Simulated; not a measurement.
**Mg, first-principles data**

Mg:
```
Mg
1.0
    3.19532     0.00000     0.00000
   -1.59766     2.76723     0.00000
    0.00000     0.00000     5.10769
Mg
2
Direct
  0.33333   0.66667   0.25000
  0.66667   0.33333   0.75000
```

Space group P6_3/mmc (No. 194), hcp (Mg type); conventional cell a = 3.1953 Å, b = 3.1953 Å, c = 5.1077 Å, α = 90.00°, β = 90.00°, γ = 120.00°.

Method: the unnamed program at the r²SCAN level (PAW). Structure relaxed to zero pressure with the same functional. Other levels are named where they apply.

**Cell and energy**

| Item | Value |
|---|---|
| Volume per atom | 22.58 Å³ |
| Density | 1.79 g/cm³ |

**Electronic structure**

| Quantity | Result |
|---|---|
| Electronic character | metallic (no gap) |
| Density of states at the Fermi level | 0.36 states/eV per atom (mean over ±0.08 eV) |

**Mechanics**

| Item | Value |
|---|---|
| Bulk modulus (Birch–Murnaghan fit) | 39.6 GPa |
| Pressure derivative B′ | 3.9 |
| Elastic constants (relaxed ions, GPa) | C11 = 68.9, C12 = 27.6, C13 = 21.1, C33 = 80.8, C44 = 22.7 |
| Mechanical stability | stable (all eigenvalues of C positive) |
| Hill bulk and shear moduli | 39.8 and 23.0 GPa |
| Young's modulus | 57.8 GPa |
| Poisson's ratio | 0.26 |
| Debye temperature from the elastic constants | 420 K |

**Phonons**

| Property | Result |
|---|---|
| Highest zone-centre frequency | 269 cm⁻¹ |
| Zone-centre stability | no imaginary mode at Γ |

Measured values beside these (the calculation is for a static lattice, so differences also hold thermal and zero-point effects unless the basis says static lattice):

| quantity | measured | r²SCAN | basis and source |
|---|---|---|---|
| V (Å³/atom) | 22.65 | 22.58 | static lattice; 0 K; as given in K. Lejaeghere, V. Van Speybroeck, G. Van Oost et al., Critical reviews in solid state and materials sciences (2013), arXiv:1204.2733 |
| B₀ (GPa) | 38.6 | 39.6 | static lattice; 0 K; as given in K. Lejaeghere, V. Van Speybroeck, G. Van Oost et al., Critical reviews in solid state and materials sciences (2013), arXiv:1204.2733 |
| C11 (GPa) | 63.5 | 68.9 | 0 K or low temperature; 0 K; extrapolated to 0 K; zero-point effects included; as given in arXiv:2305.03577 |
| C12 (GPa) | 25.9 | 27.6 | 0 K or low temperature; 0 K; extrapolated to 0 K; zero-point effects included; as given in arXiv:2305.03577 |
| C13 (GPa) | 21.7 | 21.1 | 0 K or low temperature; 0 K; extrapolated to 0 K; zero-point effects included; as given in arXiv:2305.03577 |
| C33 (GPa) | 66.5 | 80.8 | 0 K or low temperature; 0 K; extrapolated to 0 K; zero-point effects included; as given in arXiv:2305.03577 |
| C44 (GPa) | 18.4 | 22.7 | 0 K or low temperature; 0 K; extrapolated to 0 K; zero-point effects included; as given in arXiv:2305.03577 |

The cell was relaxed with r²SCAN under the symmetry of its start. As this level gives no gap, shear constants depend on the k-mesh and smearing (Fermi–Dirac, 0.1 eV here). As this level gives no gap, phonon frequencies hold no LO–TO term and depend on the k-mesh and smearing (Fermi–Dirac, 0.1 eV here). Axis ratios of metals converge slowly with the k-mesh, so a and c are less sure than the volume. On the denser mesh and wider smearing of the elastic run this cell carries a stress of 0.6 GPa.

Potentials: the earlier of the program's two PAW sets. The files were generated under PBE; for other functionals the program regenerates the frozen cores, and for LDA and PBEsol the local potential too.
